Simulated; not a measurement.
## Fe: computed property card

Fe:
```xyz
1
Lattice="-1.3929 1.3929 1.3929 1.3929 -1.3929 1.3929 1.3929 1.3929 -1.3929" Properties=species:S:1:pos:R:3 pbc="T T T"
Fe     0.0000     0.0000     0.0000
```
Starting moments (μB, in the order of the atoms Fe): 2.1.

Space group Im-3m (No. 229), bcc (W type); conventional cell a = b = c = 2.7858 Å, α = β = γ = 90.00°.

Method: PBEsol in a plane-wave PAW code. Geometry: relaxed at this level of theory. Other levels are named where they apply.

Cell and energy:

| Item | Result |
|---|---|
| Volume per atom | 10.81 Å³ |
| Density | 8.58 g/cm³ |

Electronic structure:

| Item | Value |
|---|---|
| Electronic character | metallic (no gap) |
| Density of states at the Fermi level | 0.94 states/eV per atom (mean over ±0.08 eV) |

Magnetism:

| Item | Value |
|---|---|
| Magnetic order | ferromagnetic |
| Net moment | 2.08 μB per atom |

Mechanics:

| Quantity | Value |
|---|---|
| Bulk modulus (Birch–Murnaghan fit) | 2240 kbar |
| Pressure derivative B′ | 5.3 |
| Elastic constants (relaxed ions, GPa) | C11 = 325, C12 = 176, C44 = 137 |
| Mechanical stability | stable (all eigenvalues of C positive) |
| Hill bulk and shear moduli | 226 and 107 GPa |
| Young's modulus | 278 GPa |
| Poisson's ratio | 0.30 |
| Debye temperature from the elastic constants | 531 K |

Measured values beside these (the calculation is for a static lattice, so differences also hold thermal and zero-point effects unless the basis says static lattice):

| quantity | measured | PBEsol | basis and source |
|---|---|---|---|
| a (Å) | 2.853 | 2.786 | static lattice; 0 K; static lattice: zero-point anharmonic expansion removed; as given in Daniel Mejia-Rodriguez, S. B. Trickey, Physical review. B. (2018), arXiv:1807.09216 |
| B₀ (GPa) | 174 | 224 | static lattice; 0 K; corrected for temperature and zero-point phonon effects; as given in H. Levämäki, M. P. J. Punkkinen, K. Kokko et al., Physical Review B (2014), arXiv:1402.3671 |
| C11 (GPa) | 243 | 325 | 0 K or low temperature; 4 K; as given in Xianwei Sha, R. E. Cohen, Physical Review B (2006), arXiv:cond-mat/0612308 |
| C12 (GPa) | 138 | 176 | 0 K or low temperature; 4 K; as given in Xianwei Sha, R. E. Cohen, Physical Review B (2006), arXiv:cond-mat/0612308 |
| C44 (GPa) | 122 | 137 | 0 K or low temperature; 4 K; as given in Xianwei Sha, R. E. Cohen, Physical Review B (2006), arXiv:cond-mat/0612308 |

The cell was relaxed with PBEsol under the symmetry of its start. Magnetic state: ferromagnetic, chosen from 3 collinear starts compared on coarse meshes (ties went to the first, and starts can fall back to one state), not a proven ground state. Textbook magnetic order: ferromagnetic. As this level gives no gap, shear constants depend on the k-mesh and smearing (Fermi–Dirac, 0.1 eV here). On the denser mesh and wider smearing of the elastic run this cell carries a stress of 0.4 GPa.

Potentials: the later of the program's two PAW sets.
